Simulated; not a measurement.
For rutile SnO2, PBEsol (PAW) gives:

- lattice constant a = 4.769 Å
- c axis length = 3.212 Å
- bulk modulus B0 = 186 GPa
- band gap at the measured cell (atoms relaxed with PBEsol) = 1.16 eV

Question: What does r²SCAN+SOC (plane waves, PAW) give for the same quantities?

Answer: 
- lattice constant a: 4.760 Å (drops by 0.2 %)
- lattice parameter c: 3.200 Å (falls by 0.4 %)
- bulk modulus: 203 GPa (rises by 9.1 %)
- band gap at the measured cell (atoms relaxed with PBEsol): 1.94 eV (rises by 0.78 eV)

For comparison: lattice constant a 4.737 Å (measured, room temperature, no zero-point or thermal correction; as tabulated in Hiroi (2015), arXiv:1503.02262); lattice parameter c 3.186 Å (measured, room temperature, no zero-point or thermal correction; as tabulated in Hiroi (2015), arXiv:1503.02262); bulk modulus 212 GPa (measured, temperature not stated, not corrected to a static lattice, from measured elastic constants; as tabulated in Toher et al. (2017), arXiv:1611.05714); band gap 3.81 eV (measured, zero-point renormalisation of 215 meV (computed, non-adiabatic AHC, without the lattice-expansion part) added back to the gap measured at 1.8 K; as tabulated in Miglio et al. (2020), arXiv:2011.12765).

Changes are worked out from the printed values.

Unless a cell is named, each level is at its own relaxed cell (PBEsol 12.18, r²SCAN+SOC 12.08 Å³/atom).

Levels without +SOC have no spin–orbit coupling; where heavier elements are present it shifts gaps, mostly down, and can invert bands. Density-functional gaps are differences of (generalised) Kohn–Sham levels.

The program's density-functional and Hartree–Fock values are scalar-relativistic unless marked +SOC, with PAW data made under PBE.
